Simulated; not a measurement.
Property card for ZrS$_{2}$

ZrS2:
```cif
data_S2Zr
_chemical_formula_sum 'Zr1 S2'
_space_group_name_H-M_alt 'P 1'
_space_group_IT_number 1
_cell_length_a 3.68035
_cell_length_b 3.68035
_cell_length_c 5.93342
_cell_angle_alpha 90.000
_cell_angle_beta 90.000
_cell_angle_gamma 120.000
loop_
_space_group_symop_operation_xyz
  'x, y, z'
loop_
_atom_site_label
_atom_site_type_symbol
_atom_site_fract_x
_atom_site_fract_y
_atom_site_fract_z
_atom_site_occupancy
Zr1 Zr 0.00000 0.00000 0.00000 1
S1 S 0.33333 0.66667 0.24241 1
S2 S 0.66667 0.33333 0.75759 1
```

Space group P-3m1 (No. 164), CdI2 type; conventional cell a = 3.680 Å, b = 3.680 Å, c = 5.933 Å, α = 90.00°, β = 90.00°, γ = 120.00°.

Method: plane-wave PAW r²SCAN+D4. Structure relaxed to zero pressure with the same functional. Other levels are named where they apply.

**Cell and energy**

```yaml
volume_per_atom: 23.20 Å³
density: 3.71 g/cm³
Formation energy from the elements (no fitted shifts): -175 kJ/mol of atoms
```

**Electronic structure**

```yaml
band_gap: 1.26 eV (indirect)
valence_band_maximum: on the K–Γ line, 83 % of the way from K
conduction_band_minimum: at L (3 equivalent valleys)
smallest_direct_gap_on_the_standard_path: 1.88 eV
electron_effective_mass: 0.33, 1.0, 2.7 mₑ (principal values)
Electron effective mass with spin–orbit coupling: 0.33, 1.0, 2.7 mₑ (principal values)
Hole effective mass with spin–orbit coupling: 0.35, 1.5, 26 mₑ (principal values)
HSE06 gap on the r²SCAN+D4 cell: 1.75 eV
Gap with spin–orbit coupling: 1.25 eV
```

**Mechanics**

```yaml
Bulk modulus (Birch–Murnaghan fit): 23.3 GPa
Pressure derivative B′: 12.7
```

**Charges**

```yaml
bader_charges: Zr +2.20, S -1.10 e
```

Measured values beside these (the calculation is for a static lattice, so differences also hold thermal and zero-point effects unless the basis says static lattice):

| quantity | measured | r²SCAN+D4 | basis and source |
|---|---|---|---|
| gap (eV) | 1.70 | 1.26 (1.25 with spin–orbit coupling); HSE06 1.75 | fundamental, indirect; temperature not stated; as given in Miłosz Rybak, Tomasz Woźniak, Magdalena Birowska et al., Nanomaterials (2022), arXiv:2210.12074 |
| a (Å) | 3.662 | 3.680 | temperature not stated; as given in Torbjörn Björkman, The Journal of Chemical Physics (2014), arXiv:1406.2436 |
| c (Å) | 5.805 | 5.933 | temperature not stated; as given in Torbjörn Björkman, The Journal of Chemical Physics (2014), arXiv:1406.2436 |
| ΔH_f (eV/atom) | -1.96 | -1.81 | room temperature; 298 K; as given in Yubo Zhang, Daniil A. Kitchaev, Julia Yang et al., npj Computational Materials (2018), doi:10.1038/s41524-018-0065-z |

The r²SCAN+D4 relaxation kept the symmetry of its start. The run is not spin-polarised. The references are the lowest solids computed at this level, not always the standard phases. Spin–orbit coupling is left out wherever it is not named.

Potentials: the later of the program's two PAW sets.
